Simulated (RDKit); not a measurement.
# [NO3]− (nitrate) at 3 levels

Aim: a comparison of 3 runs (MMFF94, UFF, extended Hückel) of [NO3]− (nitrate). Input form: a Python script.

The results are computed with RDKit 2026.09.1.

**What is known from experiment.**

Infrared spectroscopy of nitrate enclosed in a cationic sodium tert-butoxide cage, [Na₁₃(OtBu)₁₂]⁺, gives the antisymmetric stretch at 1401 cm⁻¹ and the out-of-plane bend at 834 cm⁻¹ [2]. With ¹⁵N these bands move down to 1369 and 815 cm⁻¹, which confirms their origin [2]. The shifts of 32 and 19 cm⁻¹ test the calculated motion of nitrogen in each mode.

Infrared spectra of UV-photolysed ices, NH₃/O₂ and a water-poor H₂O/CO₂/NH₃/O₂ mixture, show two strong nitrate bands at 1385 and 1335 cm⁻¹ once heating to 160 K has driven off the ammonia; they almost vanish in water-dominated ices [1]. In the free, trigonal planar ion the antisymmetric stretch is doubly degenerate, so the pair probably reflects a degeneracy lifted by the surroundings. A calculation on the isolated ion gives one frequency here, not two.

Raman spectroscopy of the caged ion places the symmetric stretch at 1076 cm⁻¹, unchanged by ¹⁵N [2], as expected for a mode in which nitrogen stays at rest.

All these are observed fundamentals of an ion in contact with its neighbours. Anharmonicity puts the harmonic frequencies of the stretches higher, by roughly 1 to 3%.

Sources

[1] "Origin of the 6.85 micron band near young stellar objects: The ammonium ion (NH4+) revisited" (2002, arXiv:astro-ph/0212230)
[2] "Endohedral Mixed Aggregates: Sodium Alkoxide Cages with Organic or Inorganic Central Anions and Variable Hull" (2021, doi:10.1002/chem.202100912)

This is context; the session makes no direct comparison.

## (1) The molecule

[NO3]− has 4 atoms, charge -1, and is taken as a singlet. As SMILES, `O=[N+]([O-])[O-]`. Geometry: relaxed at PBE0-D4/def2-TZVPD.

Bond lengths: O1–N2 1.247 Å, N2–O3 1.247 Å, N2–O4 1.247 Å. Angles: O1–N2–O3 120.0°, O1–N2–O4 120.0°, O3–N2–O4 120.0°.

## (2) The energy at MMFF94 (run 1)

File mol.sdf:

```

     RDKit          3D

  4  3  0  0  0  0  0  0  0  0999 V2000
    0.2965    0.5240    1.0915 O   0  0  0  0  0  0  0  0  0  0  0  0
    0.0000    0.0000    0.0000 N   0  0  0  0  0  0  0  0  0  0  0  0
    0.4704   -1.1134   -0.3051 O   0  0  0  0  0  0  0  0  0  0  0  0
   -0.7670    0.5893   -0.7864 O   0  0  0  0  0  0  0  0  0  0  0  0
  2  1  2  0
  3  2  1  0
  4  2  1  0
M  CHG  3   2   1   3  -1   4  -1
M  END
$$$$
```

File run.py:

```python
import json
import numpy as np
from rdkit import Chem
from rdkit.Chem import AllChem

mol = Chem.MolFromMolFile("mol.sdf", removeHs=False)
symbols = [a.GetSymbol() for a in mol.GetAtoms()]
start = mol.GetConformer().GetPositions().copy()

props = AllChem.MMFFGetMoleculeProperties(mol, mmffVariant="MMFF94")
ff = AllChem.MMFFGetMoleculeForceField(mol, props)
e = ff.CalcEnergy()
g = np.array(ff.CalcGrad()).reshape(-1, 3)
print(f"MMFF94 energy {e:.5f} kcal/mol, gradient norm {np.linalg.norm(g):.4f} kcal/mol/angstrom")
print("atom  type  charge   gradient")
for i, a in enumerate(symbols):
    print(f"{a:<2}{i + 1:<3} {props.GetMMFFAtomType(i):4d} {props.GetMMFFPartialCharge(i):8.4f}  " + " ".join(f"{c:9.4f}" for c in g[i]))
names = ["Bond", "Angle", "StretchBend", "Oop", "Torsion", "VdW", "Ele"]
terms = []
for name in names:
    for other in names:
        getattr(props, f"SetMMFF{other}Term")(other == name)
    terms.append(AllChem.MMFFGetMoleculeForceField(mol, props).CalcEnergy())
    print(f"{name:<12} {terms[-1]:11.5f} kcal/mol")
json.dump(dict(symbols=symbols, start=start.tolist(), energy=e, gradient=g.tolist(), charges_other=[props.GetMMFFPartialCharge(i) for i in range(len(symbols))], atom_types=[str(props.GetMMFFAtomType(i)) for i in range(len(symbols))], energy_term_names=names, energy_terms=terms), open("results.json", "w"))
```

Started as:

```bash
$ python run.py
```

What it wrote:

```text
MMFF94 energy 6.45147 kcal/mol, gradient norm 9.6365 kcal/mol/angstrom
atom  type  charge   gradient
O 1     32  -0.6867     1.3072    2.3128    4.8334
N 2     45   1.0600     0.0261    0.0555    0.0488
O 3     32  -0.6867     2.1057   -5.0011   -1.3650
O 4     32  -0.6867    -3.4390    2.6328   -3.5172
Bond             0.36493 kcal/mol
Angle            6.57992 kcal/mol
StretchBend     -0.49339 kcal/mol
Oop              0.00000 kcal/mol
Torsion          0.00000 kcal/mol
VdW              0.00000 kcal/mol
Ele              0.00000 kcal/mol
```

It took 0.24 s on 1 thread of Intel Xeon Platinum 8259CL at 2.50GHz (Skylake/Cascade Lake), shared host.

## (3) A single-point energy at UFF (run 2)

File mol.xyz:

```xyz
4

O      0.296520     0.524040     1.091530
N      0.000000     0.000000     0.000000
O      0.470440    -1.113360    -0.305120
O     -0.766950     0.589330    -0.786420
```

File run.py:

```python
import json
import numpy as np
from rdkit import Chem
from rdkit.Chem import AllChem
from rdkit.Chem import rdDetermineBonds

mol = Chem.MolFromXYZFile("mol.xyz")
rdDetermineBonds.DetermineBonds(mol, charge=-1)
print("perceived SMILES:", Chem.MolToSmiles(Chem.RemoveHs(mol)))
symbols = [a.GetSymbol() for a in mol.GetAtoms()]
start = mol.GetConformer().GetPositions().copy()

ff = AllChem.UFFGetMoleculeForceField(mol)
e = ff.CalcEnergy()
g = np.array(ff.CalcGrad()).reshape(-1, 3)
print(f"UFF energy {e:.5f} kcal/mol, gradient norm {np.linalg.norm(g):.4f} kcal/mol/angstrom")
json.dump(dict(symbols=symbols, start=start.tolist(), energy=e, gradient=g.tolist()), open("results.json", "w"))
```

Started as:

```bash
$ python run.py
```

What it wrote:

```text
perceived SMILES: O=[N+]([O-])[O-]
UFF energy 24.38352 kcal/mol, gradient norm 330.6317 kcal/mol/angstrom
```

Run time: 0.22 s. Hardware: 1 thread of Intel Xeon Platinum 8259CL at 2.50GHz (Skylake/Cascade Lake), shared host.

## (4) The charge distribution at extended Hückel (run 3)

mol.xyz is that of step 3.

File run.py:

```python
import json
import numpy as np
from rdkit import Chem
from rdkit.Chem import AllChem
from rdkit.Chem import rdDetermineBonds
from rdkit.Chem import rdEHTTools

m = Chem.MolFromXYZFile("mol.xyz")
symbols = [a.GetSymbol() for a in m.GetAtoms()]
start = m.GetConformer().GetPositions().copy()

m.GetAtomWithIdx(0).SetFormalCharge(-1)  # sets the electron count
ok, res = rdEHTTools.RunMol(m, keepOverlapAndHamiltonianMatrices=True)
if not ok:
    raise RuntimeError("the extended Hueckel run failed")
eps = np.array(res.GetOrbitalEnergies())
nel = res.numElectrons
homo = (nel + 1) // 2 - 1
print(f"{res.numOrbitals} orbitals, {nel} valence electrons, sum of one-electron energies {res.totalEnergy:.4f} eV")
for i in range(max(0, homo - 3), min(len(eps), homo + 4)):
    print(f"{i + 1:4d} {eps[i]:10.4f} eV", "(HOMO)" if i == homo else "(LUMO)" if i == homo + 1 else "")
q = np.array(res.GetAtomicCharges())
print("Mulliken charges:", " ".join(f"{a}{i + 1}={c:+.3f}" for i, (a, c) in enumerate(zip(symbols, q))))
op = res.GetReducedOverlapPopulationMatrix()
pairs = [(k, i, op[i * (i + 1) // 2 + k]) for i in range(len(symbols)) for k in range(i) if abs(op[i * (i + 1) // 2 + k]) > 0.1]
print("reduced overlap populations above 0.1")
for k, i, p in pairs:
    print(f"  {symbols[k]}{k + 1}-{symbols[i]}{i + 1} {p:7.3f}")
json.dump(dict(symbols=symbols, start=start.tolist(), energy=res.totalEnergy * 23.060548, homo=eps[homo], lumo=eps[homo + 1] if homo + 1 < len(eps) else None, orbital_energies=eps.round(4).tolist(), charges_mulliken=q.tolist(), bond_orders=[[k + 1, i + 1, round(p, 4)] for k, i, p in pairs], nel=nel), open("results.json", "w"))
```

Started as:

```bash
$ python run.py
```

What it wrote:

```text
16 orbitals, 24 valence electrons, sum of one-electron energies -489.3570 eV
   9   -14.6978 eV
  10   -14.5494 eV
  11   -14.5494 eV
  12   -14.3326 eV (HOMO)
  13    -9.9083 eV (LUMO)
  14    11.2199 eV
  15    11.2200 eV
Mulliken charges: O1=-1.000 N2=+2.000 O3=-1.000 O4=-1.000
reduced overlap populations above 0.1
  O1-N2   0.827
  N2-O3   0.827
  N2-O4   0.827
```

It took 0.24 s on 1 thread of Intel Xeon Platinum 8259CL at 2.50GHz (Skylake/Cascade Lake), shared host.

Atomic charges (e):

```tsv
atom	Mulliken
O1	-1.000
N2	+2.000
O3	-1.000
O4	-1.000
```

## (5) All runs side by side

```tsv
run	level	task	energy (Eh)	largest force (eV/Å)	wall time
1	MMFF94	energy	0.010281	0.243	0.24 s
2	UFF	energy	0.038858	8.286	0.22 s
3	extended Hückel	properties	-17.983539	–	0.24 s
```

## (6) Results

```
                      quantity         value
run 3: sum of orbital energies  -17.98354 Eh
            run 3: HOMO energy     -14.33 eV
            run 3: LUMO energy      -9.91 eV
          run 3: HOMO–LUMO gap       4.42 eV
```

Force-field and semi-empirical energies have zeros of their own, so their totals don't compare. All runs together took 0.7 s, the longest 0.24 s.
